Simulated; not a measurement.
In PBEsol in a plane-wave PAW code, CdSe in the zinc blende structure (F-43m) relaxes to a = 6.082 Å. Se has 4 nearest neighbours from 2.63 Å (tetrahedral); Cd has 4 nearest neighbours from 2.63 Å (tetrahedral). Against the elements it lies at -0.57 eV/atom, with no fitted shifts.

It is gapped at this level: 0.48 eV (direct). The valence maximum lies at Γ and the conduction minimum at Γ. HSE06 on the same cell gives 1.55 eV. Gap from PBEsol with spin–orbit coupling: 0.36 eV. Electrons at the band edge weigh 0.048 mₑ (isotropic).

The bulk modulus is 52.1 GPa. The relaxed-ion elastic constants in GPa are C11 = 63.8, C12 = 46.2, C44 = 22.5. The elastic constants imply a Debye temperature near 182 K. Perturbation theory gives ε∞ = 8.25. Born charges are Se -2.24, Cd +2.24 e.

Measured, for comparison: gap (eV) 1.77 [0 K or low temperature; as given in arXiv:1206.3780] against 0.48 (0.36 with spin–orbit coupling); HSE06 1.55; a (Å) 6.077 [room temperature; as given in arXiv:1206.3780] against 6.082. The calculation is for a static lattice.

Symmetry was held in the PBEsol relaxation. The references are the lowest solids computed at this level, not always the standard phases. Spin–orbit coupling is left out wherever it is not named.

Potentials: the later of the program's two PAW sets.
